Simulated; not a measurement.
# Al2+ (doublet): correlated methods under varied settings

What do other methods and options give for Al2+ (doublet) at this geometry, and how long do they take?

Program: an electronic-structure code, Gaussian basis. Level of theory: the settings change from run to run. These are calculated values, not measurements.

8 further runs of the same task are left out: 2 for a known fault of the program, 2 that didn't finish, 4 set aside as unsound or not needed.

## (1) The geometry

The geometry is a PBE0/def2-TZVP stationary point (not a proven minimum).

2 atoms, charge 1, spin multiplicity 2.

Atoms are counted from 1 here; the program's logs count them from 0.

No contacts short enough for the rule that draws bonds.

Coordinates:

```csv
atom,x (Å),y (Å),z (Å)
Al1,0.00000,0.00000,0.00000
Al2,0.00000,0.00000,3.23700
```

## (2) HF/def2-mTZVP

in.yaml

```yaml
crystal:
  periodic: [false, false, false]
  atoms:
    - {symbol: Al, position_ang: [0.000000, 0.000000, 0.000000]}
    - {symbol: Al, position_ang: [0.000000, 0.000000, 3.237000]}
basis:
  gaussian: {orbitals: def2-mTZVP}
total_charge: 1
magnetization: {spin_polarized: true, initial_magnetization: 1}
hamiltonian: {xc: hf}
output: {orbitals: {seedname: orbitals}}
```

Command:

```console
$ dft run in.yaml --threads 1 --pin off --events-out ev --progress --plain --max-ram 2393MiB
```

Output:

```text
Functional definition: HF
  name "HF"
  cite "Fock, Z. Phys. 61, 126 (1930) doi:10.1007/BF01340294"
  parent pbe
  exchange = exact_x
  correlation = 0
384 factors; integrals over basis functions are off by at most 4.0e-4 eV
mean field evaluation 1: about -13158.6456 eV, gradient 3.2e0 eV
mean field evaluation 2: about -13158.6592 eV, gradient 3.2e0 eV
mean field evaluation 4: about -13158.8695 eV, gradient 7.3e-1 eV
mean field evaluation 8: about -13158.8938 eV, gradient 1.2e-2 eV
mean field evaluation 16: about -13155.9497 eV, gradient 8.3e0 eV
mean field evaluation 32: about -13157.6976 eV, gradient 3.9e0 eV
mean field evaluation 64: about -13157.9993 eV, gradient 4.2e-2 eV
mean field -13158.89387121 eV, -483.5804303484 hartree, gradient 1.9e-5 eV, S^2 0.808360; 2 other end points of the search recorded, 0 dependent functions left out
reference -13158.89387121 eV, -483.5804303484 hartree; 13, 12 occupied and 31, 32 virtual orbitals, 384 factors
Total energy: -13158.89387121 eV, -483.5804303484 hartree
```

It took 0.51 s on 1 thread of Arm Neoverse V2, shared host.

From the report: ⟨S²⟩ of the determinant 0.808 (pure doublet: 0.75).

## (3) CCSD(T) on UHF/cc-pVDZ

in.yaml

```yaml
crystal:
  periodic: [false, false, false]
  atoms:
    - {symbol: Al, position_ang: [0.000000, 0.000000, 0.000000]}
    - {symbol: Al, position_ang: [0.000000, 0.000000, 3.237000]}
basis:
  gaussian: {orbitals: cc-pVDZ}
total_charge: 1
magnetization: {spin_polarized: true, initial_magnetization: 1}
correlation: {method: ccsd_t, electrons: all, diis_vectors: 2}
scf: {omitted_lower_state_checks: [cluster_reference]}
```

The command is unchanged.

Output, shortened:

```text
Functional definition: HF
  name "HF"
  cite "Fock, Z. Phys. 61, 126 (1930) doi:10.1007/BF01340294"
  parent pbe
[...]
364 factors; integrals over basis functions are off by at most 1.1e-3 eV
[...]
mean field -13159.01974238 eV, -483.5850560287 hartree, gradient 1.8e-6 eV, S^2 0.811882; 9 other end points of the search recorded, 0 dependent functions left out
reference -13159.01974238 eV, -483.5850560287 hartree; 13, 12 occupied and 23, 24 virtual orbitals, 364 factors
second order -1.84044802 eV of doubles, -0.00000000 eV of singles
cycle   1  -2.31906788 eV  change   -4.8e-1 eV  update   8.4e-2
[...]
cycle  10  -2.64159920 eV  change    1.5e-5 eV  update   1.5e-5
perturbative correction -0.05770135 eV, -0.0021204856 hartree
Total energy: -13161.71904294 eV, -483.6842534944 hartree
Checks for a lower state left out: cluster_reference
```

It took 1.1 s on 1 thread of Arm Neoverse V2, shared host.

From the report: ⟨S²⟩ of the determinant 0.812 (pure doublet: 0.75); correlation -2.6993 eV; T1 0.012; largest double amplitude 0.09.

## (4) CASSCF(3,2)/STO-3G

in.yaml

```yaml
crystal:
  periodic: [false, false, false]
  atoms:
    - {symbol: Al, position_ang: [0.000000, 0.000000, 0.000000]}
    - {symbol: Al, position_ang: [0.000000, 0.000000, 3.237000]}
basis:
  gaussian: {orbitals: STO-3G}
total_charge: 1
magnetization: {spin_polarized: false, initial_magnetization: 1}
correlation: {active_space: {window: {electrons: 3, orbitals: 2}, states: [{multiplicity: 2, weights: [1, 1]}]}}
scf: {lower_state_search: light}
```

Launched as before.

Output:

```text
Functional definition: HF
  name "HF"
  cite "Fock, Z. Phys. 61, 126 (1930) doi:10.1007/BF01340294"
  parent pbe
  exchange = exact_x
  correlation = 0
273 factors; integrals over basis functions are off by at most 2.3e-8 eV
mean field evaluation 1: about -13001.9119 eV, gradient 1.7e0 eV
mean field evaluation 2: about -13001.9157 eV, gradient 1.7e0 eV
mean field evaluation 4: about -13001.9379 eV, gradient 2.9e-2 eV
mean field evaluation 8: about -13001.9379 eV, gradient 1.4e-6 eV
mean field -13001.93787151 eV, -477.8124037480 hartree, gradient 1.4e-6 eV, S^2 0.750000; 2 other end points of the search recorded, 0 dependent functions left out
reference -13001.93787151 eV, -477.8124037480 hartree; 13, 12 occupied and 5, 6 virtual orbitals, 273 factors
state -13001.84527361 eV, -477.8090008378 hartree
state -12994.19478398 eV, -477.5278505296 hartree
Total energy: -12998.02002879 eV, -477.6684256837 hartree
```

Run time: 0.15 s. Hardware: 1 thread of Arm Neoverse V2, shared host.

From the report: 2 determinants; active occupations (of the averaged states) 1.50, 1.50.

## (5) BCCD/def2-SVP

in.yaml

```yaml
crystal:
  periodic: [false, false, false]
  atoms:
    - {symbol: Al, position_ang: [0.000000, 0.000000, 0.000000]}
    - {symbol: Al, position_ang: [0.000000, 0.000000, 3.237000]}
basis:
  gaussian: {orbitals: def2-SVP}
total_charge: 1
magnetization: {spin_polarized: true, initial_magnetization: 1}
hamiltonian: {xc: {name: PBE}}
correlation: {method: bccd, electrons: all}
```

Launched as before.

Output, shortened:

```text
Functional definition: PBE
  name "PBE"
  cite "Perdew, Burke & Ernzerhof, Phys. Rev. Lett. 77, 3865 (1996) doi:10.1103/PhysRevLett.77.3865"
  parent pbe
[...]
316 factors; integrals over basis functions are off by at most 9.6e-4 eV
[...]
mean field -13173.56344023 eV, -484.1195270664 hartree, gradient 8.4e-7 eV, S^2 0.757021; 9 other end points of the search recorded, 0 dependent functions left out
reference -13154.14336551 eV, -483.4058524837 hartree; 13, 12 occupied and 23, 24 virtual orbitals, 316 factors
second order -2.15711508 eV of doubles, -0.20650025 eV of singles
cycle   1  -2.73683592 eV  change   -3.8e-1 eV  update   7.3e-2
[...]
cycle   9  -2.98432998 eV  change    1.4e-5 eV  update   1.1e-5
Total energy: -13157.12769548 eV, -483.5155245876 hartree
```

Run time: 3.7 s. Hardware: 1 thread of Arm Neoverse V2, shared host.

From the report: ⟨S²⟩ of the determinant 0.757 (pure doublet: 0.75); correlation -2.9843 eV; largest double amplitude 0.10.

## (6) NEVPT4(SD)(5,7)/6-31G

in.yaml

```yaml
crystal:
  periodic: [false, false, false]
  atoms:
    - {symbol: Al, position_ang: [0.000000, 0.000000, 0.000000]}
    - {symbol: Al, position_ang: [0.000000, 0.000000, 3.237000]}
basis:
  gaussian: {orbitals: 6-31G}
total_charge: 1
magnetization: {spin_polarized: false, initial_magnetization: 1}
correlation: {method: fic_nevpt4_sd, electrons: valence, active_space: {window: {electrons: 5, orbitals: 7}}}
accuracy: high
```

Same command.

Output:

```text
Functional definition: HF
  name "HF"
  cite "Fock, Z. Phys. 61, 126 (1930) doi:10.1007/BF01340294"
  parent pbe
  exchange = exact_x
  correlation = 0
510 factors; integrals over basis functions are off by at most 3.9e-9 eV
mean field evaluation 1: about -13157.7254 eV, gradient 2.0e0 eV
mean field evaluation 2: about -13157.7258 eV, gradient 2.0e0 eV
mean field evaluation 4: about -13157.7645 eV, gradient 6.9e-2 eV
mean field evaluation 8: about -13157.7644 eV, gradient 1.8e-8 eV
mean field evaluation 16: about -13157.0536 eV, gradient 3.2e-4 eV
mean field evaluation 32: about -13157.4055 eV, gradient 1.2e0 eV
mean field -13157.76443611 eV, -483.5389243740 hartree, gradient 3.1e-8 eV, S^2 0.750000; 9 other end points of the search recorded, 0 dependent functions left out
reference -13157.76443611 eV, -483.5389243740 hartree; 13, 12 occupied and 13, 14 virtual orbitals, 510 factors
state -13159.23272299 eV, -483.5928829216 hartree
state -13159.23272299 eV, -483.5928829216 hartree; corrected -13159.68701498 eV, -483.6095778442 hartree
Total energy: -13159.68701498 eV, -483.6095778442 hartree
```

Run time: 4.7 s. Hardware: 1 thread of Arm Neoverse V2, shared host.

From the report: 196 determinants; active occupations 1.94, 1.89, 1.00, 0.05, 0.04, 0.04, 0.04.

## (7) BCCD on UHF/STO-3G

in.yaml

```yaml
crystal:
  periodic: [false, false, false]
  atoms:
    - {symbol: Al, position_ang: [0.000000, 0.000000, 0.000000]}
    - {symbol: Al, position_ang: [0.000000, 0.000000, 3.237000]}
basis:
  gaussian: {orbitals: STO-3G}
total_charge: 1
magnetization: {spin_polarized: true, initial_magnetization: 1}
correlation: {method: bccd, electrons: outside_noble_gas}
output: {forces: true}
```

Launched as before.

Output, shortened:

```text
Functional definition: HF
  name "HF"
  cite "Fock, Z. Phys. 61, 126 (1930) doi:10.1007/BF01340294"
  parent pbe
[...]
183 factors; integrals over basis functions are off by at most 7.9e-5 eV
[...]
mean field -13002.06690734 eV, -477.8171457272 hartree, gradient 1.2e-6 eV, S^2 0.783499; 4 other end points of the search recorded, 0 dependent functions left out
determinant -13002.06690734 eV, -477.8171457272 hartree, with singles and doubles -13003.77702597 eV, -477.8799914278 hartree
determinant -13000.35749162 eV, -477.7543258582 hartree, with singles and doubles -13002.24945939 eV, -477.8238543914 hartree
determinant -12999.51670656 eV, -477.7234275773 hartree, with singles and doubles -13001.54266885 eV, -477.7978803182 hartree
10 core orbitals not correlated: weight in the atoms' cores, before any rotation towards them, 1.000 or more for the frozen orbitals, at most 0.000 for the correlated occupied ones
reference -13002.06690734 eV, -477.8171457272 hartree; 3, 2 occupied and 5, 6 virtual orbitals, 183 factors
second order -0.96289799 eV of doubles, -0.00000000 eV of singles
cycle   1  -1.35038112 eV  change   -4.3e-1 eV  update   7.6e-2
[...]
cycle  11  -1.71069027 eV  change   -1.1e-6 eV  update   5.0e-7
WARN: these amplitudes may be one of several solutions (largest doubles amplitude 0.09, level shift 0.72 eV)
[...]
Total energy: -13003.77759760 eV, -477.8800124349 hartree
Atom 0 at     0.000000     0.000000     0.000000 Å, force     0.000000    -0.000000     1.968099 eV/Å
Atom 1 at     0.000000     0.000000     3.237000 Å, force    -0.000000     0.000000    -1.968099 eV/Å
Dipole moment:    -0.000000    -0.000000     0.000000 e Å
```

Wall time 0.3 s (1 thread of Arm Neoverse V2, shared host).

From the report: ⟨S²⟩ of the determinant 0.783 (pure doublet: 0.75); correlation -1.7107 eV; largest double amplitude 0.09. The report flags that the cluster equations may have other roots.

## (8) CISD/cc-pVTZ

in.yaml

```yaml
crystal:
  periodic: [false, false, false]
  atoms:
    - {symbol: Al, position_ang: [0.000000, 0.000000, 0.000000]}
    - {symbol: Al, position_ang: [0.000000, 0.000000, 3.237000]}
basis:
  gaussian: {orbitals: cc-pVTZ}
total_charge: 1
magnetization: {spin_polarized: false, initial_magnetization: 1}
hamiltonian: {pseudopotentials: {relativity: none}}
correlation: {active_space: {ras: {orbitals: [2, 1, 55], electrons: 5, max_holes: 2, max_particles: 2}, fixed_orbitals: true}}
```

Launched as before.

Output:

```text
Functional definition: HF
  name "HF"
  cite "Fock, Z. Phys. 61, 126 (1930) doi:10.1007/BF01340294"
  parent pbe
  exchange = exact_x
  correlation = 0
443 factors; integrals over basis functions are off by at most 6.5e-4 eV
mean field evaluation 1: about -13159.0200 eV, gradient 3.3e0 eV
mean field evaluation 2: about -13159.0459 eV, gradient 3.3e0 eV
mean field evaluation 4: about -13159.1339 eV, gradient 3.8e-1 eV
mean field evaluation 8: about -13159.1372 eV, gradient 5.1e-4 eV
mean field evaluation 16: about -13158.3999 eV, gradient 1.5e-1 eV
mean field evaluation 32: about -13159.1344 eV, gradient 2.2e-1 eV
mean field evaluation 64: about -13158.8879 eV, gradient 1.4e0 eV
mean field -13159.13721148 eV, -483.5893729384 hartree, gradient 8.9e-6 eV, S^2 0.750000; 11 other end points of the search recorded, 0 dependent functions left out
reference -13159.13721148 eV, -483.5893729384 hartree; 13, 12 occupied and 55, 56 virtual orbitals, 443 factors
state -13161.79269547 eV, -483.6869601751 hartree
Total energy: -13161.79269547 eV, -483.6869601751 hartree
```

It took 2.2 s on 1 thread of Arm Neoverse V2, shared host.

From the report: 4,824 determinants.

## (9) CCSD/def2-SVPD

in.yaml

```yaml
crystal:
  periodic: [false, false, false]
  atoms:
    - {symbol: Al, position_ang: [0.000000, 0.000000, 0.000000]}
    - {symbol: Al, position_ang: [0.000000, 0.000000, 3.237000]}
basis:
  gaussian: {orbitals: def2-SVPD}
total_charge: 1
magnetization: {spin_polarized: true, initial_magnetization: 1}
hamiltonian: {xc: {name: B3LYP}}
correlation: {method: ccsd, electrons: all, diis_vectors: 1}
output: {forces: true}
```

Launched as before.

Output, shortened:

```text
Functional definition: B3LYP
  name "B3LYP"
  cite "Stephens, Devlin, Chabalowski & Frisch, J. Phys. Chem. 98, 11623 (1994) doi:10.1021/j100096a001"
  cite "Becke, Phys. Rev. A 38, 3098 (1988) doi:10.1103/PhysRevA.38.3098"
  cite "Lee, Yang & Parr, Phys. Rev. B 37, 785 (1988) doi:10.1103/PhysRevB.37.785"
  cite "Vosko, Wilk & Nusair, Can. J. Phys. 58, 1200 (1980) doi:10.1139/p80-159"
[...]
424 factors; integrals over basis functions are off by at most 7.3e-4 eV
[...]
mean field -13182.24068932 eV, -484.4384100889 hartree, gradient 6.7e-6 eV, S^2 0.758985; 8 other end points of the search recorded, 0 dependent functions left out
reference -13154.26938873 eV, -483.4104837517 hartree; 13, 12 occupied and 35, 36 virtual orbitals, 424 factors
second order -2.24453791 eV of doubles, -0.16830767 eV of singles
cycle   1  -2.80608245 eV  change   -3.9e-1 eV  update   7.5e-2
[...]
cycle  17  -3.05410943 eV  change    5.0e-8 eV  update   2.5e-7
[...]
Total energy: -13157.32349816 eV, -483.5227202031 hartree
Atom 0 at     0.000000     0.000000     0.000000 Å, force    -0.000000     0.000000    -0.034952 eV/Å
Atom 1 at     0.000000     0.000000     3.237000 Å, force    -0.000000    -0.000000     0.034952 eV/Å
Dipole moment:     0.000000     0.000000     0.000000 e Å
```

It took 13 s on 1 thread of Arm Neoverse V2, shared host.

From the report: ⟨S²⟩ of the determinant 0.759 (pure doublet: 0.75); correlation -3.0541 eV; T1 0.009; largest double amplitude 0.08. The orbitals are Kohn-Sham ones, so correlation energy and T1 don't compare with those on Hartree-Fock orbitals.

## (10) NEVPT2(5,4)/def2-SVPD

in.yaml

```yaml
crystal:
  periodic: [false, false, false]
  atoms:
    - {symbol: Al, position_ang: [0.000000, 0.000000, 0.000000]}
    - {symbol: Al, position_ang: [0.000000, 0.000000, 3.237000]}
basis:
  gaussian: {orbitals: def2-SVPD, point_charges: [{charge: 0.50, position_ang: [2.976, -0.224, 0.523]}]}
total_charge: 1
magnetization: {spin_polarized: false, initial_magnetization: 1}
correlation: {method: sc_nevpt2, electrons: outside_noble_gas, active_space: {window: {electrons: 5, orbitals: 4}}}
accuracy: high
```

Launched as before.

Output, shortened:

```text
Functional definition: HF
  name "HF"
  cite "Fock, Z. Phys. 61, 126 (1930) doi:10.1007/BF01340294"
  parent pbe
[...]
771 factors; integrals over basis functions are off by at most 3.3e-9 eV
[...]
mean field -13152.32650113 eV, -483.3390839493 hartree, gradient 8.4e-8 eV, S^2 0.750000; 12 other end points of the search recorded, 0 dependent functions left out
reference -13152.32650113 eV, -483.3390839493 hartree; 13, 12 occupied and 35, 36 virtual orbitals, 771 factors
state -13152.80118638 eV, -483.3565283106 hartree
state -13152.80118638 eV, -483.3565283106 hartree; corrected -13154.02948659 eV, -483.4016675106 hartree
Total energy: -13154.02948659 eV, -483.4016675106 hartree
```

Run time: 2.5 s. Hardware: 1 thread of Arm Neoverse V2, shared host.

From the report: 24 determinants; active occupations 1.99, 1.96, 1.00, 0.05.

## (11) All runs side by side

 † marks a result that the program doubts.

```csv
level,correlated,functions,energy (eV),time
HF/def2-mTZVP,,44,-13158.8939,0.51 s
CCSD(T) on UHF/cc-pVDZ,all,36,-13161.7190,1.1 s
"CASSCF(3,2)/STO-3G (mean of several states)",,18,-12998.0200,0.15 s
BCCD/def2-SVP (on PBE orbitals),all,36,-13157.1277,3.7 s
"NEVPT4(SD)(5,7)/6-31G",valence,26,-13159.6870,4.7 s
BCCD on UHF/STO-3G †,outside noble gas,18,-13003.7776,0.3 s
CISD/cc-pVTZ,outside noble gas,68,-13161.7927,2.2 s
CCSD/def2-SVPD (on B3LYP orbitals),all,48,-13157.3235,13 s
"NEVPT2(5,4)/def2-SVPD (beside a point charge)",outside noble gas,48,-13154.0295,2.5 s
```

## (12) What came out

```
quantity                                                value
    runs                                                    9
quickest  CASSCF(3,2)/STO-3G (mean of several states), 0.15 s
 slowest             CCSD/def2-SVPD (on B3LYP orbitals), 13 s
```

What this shows: Total energies in different bases, with other cores or another treatment of relativity can't be set against each other. CCSD/def2-SVPD (on B3LYP orbitals) took 87 times as long as CASSCF(3,2)/STO-3G (mean of several states); the jobs differ in more than the method.
